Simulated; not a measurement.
# CH2Al (sextet): one geometry, many settings, part 3 of 3

Gaussian basis; the settings change from run to run. Earlier steps stand in the parts before.

## (8) NEVPT4(SD)(5,6)/6-31G

File in.yaml:

```yaml
crystal:
  periodic: [false, false, false]
  atoms:
    - {symbol: Al, position_ang: [0.000000, 0.000000, 0.527635]}
    - {symbol: C, position_ang: [0.000000, 0.000000, -1.397228]}
    - {symbol: H, position_ang: [0.000000, 1.398998, 1.262610]}
    - {symbol: H, position_ang: [0.000000, -1.398998, 1.262610]}
basis:
  gaussian: {orbitals: 6-31G}
magnetization: {spin_polarized: false, initial_magnetization: 5}
correlation: {method: fic_nevpt4_sd, electrons: all, active_space: {window: {electrons: 5, orbitals: 6}, states: [{multiplicity: 6, weights: [0.5, 1]}]}}
```

Started as:

```sh
> dft run in.yaml --threads 1 --pin off --events-out ev --progress --plain --max-ram 2393MiB
```

Standard output, cut to the lines that bear on the results:

```text
Functional definition: HF
  name "HF"
  cite "Fock, Z. Phys. 61, 126 (1930) doi:10.1007/BF01340294"
  parent pbe
[...]
577 factors; integrals over basis functions are off by at most 1.8e-7 eV
[...]
mean field -7633.83239777 eV, -280.5381662205 hartree, gradient 2.0e-6 eV, S^2 8.750000; 6 other end points of the search recorded, 0 dependent functions left out
reference -7633.65479235 eV, -280.5316393419 hartree; 13, 8 occupied and 13, 18 virtual orbitals, 577 factors
state -7633.76971007 eV, -280.5358624903 hartree
state -7631.77218560 eV, -280.4624548199 hartree
state -7633.76971007 eV, -280.5358624903 hartree; corrected -7636.15903129 eV, -280.6236684254 hartree
state -7631.77218560 eV, -280.4624548199 hartree; corrected -7634.23685302 eV, -280.5530296770 hartree
Total energy: -7634.87757911 eV, -280.5765759265 hartree
```

Run time: 1.5 s. Hardware: 1 thread of Intel Xeon Platinum 8488C, shared host.

From the report: 4 determinants; active occupations (of the averaged states) 1.00, 1.00, 1.00, 1.00, 0.67, 0.33.

## (9) CISD/def2-SVPD

File in.yaml:

```yaml
crystal:
  periodic: [false, false, false]
  atoms:
    - {symbol: Al, position_ang: [0.000000, 0.000000, 0.527635]}
    - {symbol: C, position_ang: [0.000000, 0.000000, -1.397228]}
    - {symbol: H, position_ang: [0.000000, 1.398998, 1.262610]}
    - {symbol: H, position_ang: [0.000000, -1.398998, 1.262610]}
basis:
  gaussian: {orbitals: def2-SVPD}
magnetization: {spin_polarized: false, initial_magnetization: 5}
correlation: {active_space: {ras: {orbitals: [2, 5, 47], electrons: 9, max_holes: 2, max_particles: 2}, fixed_orbitals: true}}
output: {forces: true}
```

The command is unchanged.

Standard output, cut to the lines that bear on the results:

```text
Functional definition: HF
  name "HF"
  cite "Fock, Z. Phys. 61, 126 (1930) doi:10.1007/BF01340294"
  parent pbe
[...]
572 factors; integrals over basis functions are off by at most 9.8e-4 eV
[...]
mean field -7632.53487317 eV, -280.4904830712 hartree, gradient 1.5e-6 eV, S^2 8.750000; 5 other end points of the search recorded, 0 dependent functions left out
reference -7632.53487317 eV, -280.4904830712 hartree; 13, 8 occupied and 47, 52 virtual orbitals, 572 factors
[...]
WARN: the results are in doubt because the forces break the atoms' symmetry
[...]
Total energy: -7636.54865360 eV, -280.6379867813 hartree
Atom 0 at     0.000000     0.000000     0.527635 Å, force     0.000000    -1.457916    -1.330148 eV/Å
Atom 1 at     0.000000     0.000000    -1.397228 Å, force    -0.000000     0.203791    -0.999078 eV/Å
Atom 2 at     0.000000     1.398998     1.262610 Å, force    -0.000000     1.321478     1.353849 eV/Å
Atom 3 at     0.000000    -1.398998     1.262610 Å, force    -0.000000    -0.067353     0.975377 eV/Å
Dipole moment:     0.000000     0.173417     0.333068 e Å
In doubt: the forces break the atoms' symmetry
```

Run time: 18 s. Hardware: 1 thread of Intel Xeon Platinum 8488C, shared host; peak memory 0.42 GiB.

From the report: 222,106 determinants. Mind the lines of doubt at the end of the log.

## (10) CCSD(T) on ROHF/6-31G*

in.yaml: that of step 9 with these lines changed.

```diff
@@ -8,5 +8,4 @@
 basis:
-  gaussian: {orbitals: def2-SVPD}
+  gaussian: {orbitals: "6-31G*"}
 magnetization: {spin_polarized: false, initial_magnetization: 5}
-correlation: {active_space: {ras: {orbitals: [2, 5, 47], electrons: 9, max_holes: 2, max_particles: 2}, fixed_orbitals: true}}
-output: {forces: true}
+correlation: {method: ccsd_t, electrons: outside_noble_gas}
```

Launched as before.

Standard output, cut to the lines that bear on the results:

```text
Functional definition: HF
  name "HF"
  cite "Fock, Z. Phys. 61, 126 (1930) doi:10.1007/BF01340294"
  parent pbe
[...]
372 factors; integrals over basis functions are off by at most 1.1e-3 eV
[...]
mean field -7634.66589157 eV, -280.5687965528 hartree, gradient 1.9e-6 eV, S^2 8.750000; 11 other end points of the search recorded, 0 dependent functions left out
[...]
determinant -7634.66589157 eV, -280.5687965528 hartree, with singles and doubles -7638.48277884 eV, -280.7090645729 hartree
[...]
reference -7634.45665137 eV, -280.5611071174 hartree; 7, 2 occupied and 25, 30 virtual orbitals, 372 factors
second order -3.02715526 eV of doubles, -0.14033692 eV of singles
cycle   1  -3.58496289 eV  change   -7.7e-1 eV  update   7.6e-2
[...]
cycle  12  -4.06778782 eV  change   -1.6e-6 eV  update   2.7e-6
perturbative correction -0.10074866 eV, -0.0037024450 hartree
WARN: these amplitudes may be one of several solutions (largest doubles amplitude 0.13, level shift 3.51 eV)
Total energy: -7638.62518786 eV, -280.7142980076 hartree
```

Run time: 2.9 s. Hardware: 1 thread of Intel Xeon Platinum 8488C, shared host.

From the report: correlation -4.1685 eV; T1 0.026; largest double amplitude 0.13. The report flags that the cluster equations may have other roots.

## (11) The runs in one table

Where basis and cores are those of an earlier FCI/6-31G run (-7636.3687 eV), and the state is the same kind, the miss against it is given. † marks a result that the program doubts.

| level | correlated | functions | energy (eV) | from FCI (meV) | time |
| --- | --- | --- | --- | --- | --- |
| NEVPT4(SD)(9,8)/6-31G | all | 26 | -7636.3893 |  | 1.5 s |
| CCSDT(Q) on UHF/6-31G † | outside noble gas | 26 | -7636.3695 | -0.8 | 3.2 s |
| BCCD/6-31++G** (on PBE orbitals) † | outside noble gas | 54 | -7638.8695 |  | 8.5 s |
| CCSD on UHF/6-31G † | all | 26 | -7636.4223 |  | 3.3 s |
| MRCISD+Q(7,8)/STO-3G | outside noble gas | 16 | -7541.6855 |  | 1.4 s |
| MRCISD+Q(relaxed)(7,6)/6-31G (mean of several states) | outside noble gas | 26 | -7633.4684 |  | 3.8 s |
| NEVPT4(SD)(5,6)/6-31G (mean of several states) | all | 26 | -7634.8776 |  | 1.5 s |
| CISD/def2-SVPD † | outside noble gas | 60 | -7636.5487 |  | 18 s |
| CCSD(T) on ROHF/6-31G* † | outside noble gas | 38 | -7638.6252 |  | 2.9 s |

## (12) Outcome

The summary covers parts 1 to 3.

| quantity | value |
| --- | --- |
| runs | 9 |
| quickest | MRCISD+Q(7,8)/STO-3G, 1.4 s |
| slowest | CISD/def2-SVPD †, 18 s |

**Reading.** Total energies in different bases, with other cores or another treatment of relativity can't be set against each other. CISD/def2-SVPD † took 13 times as long as MRCISD+Q(7,8)/STO-3G; the jobs differ in more than the method.
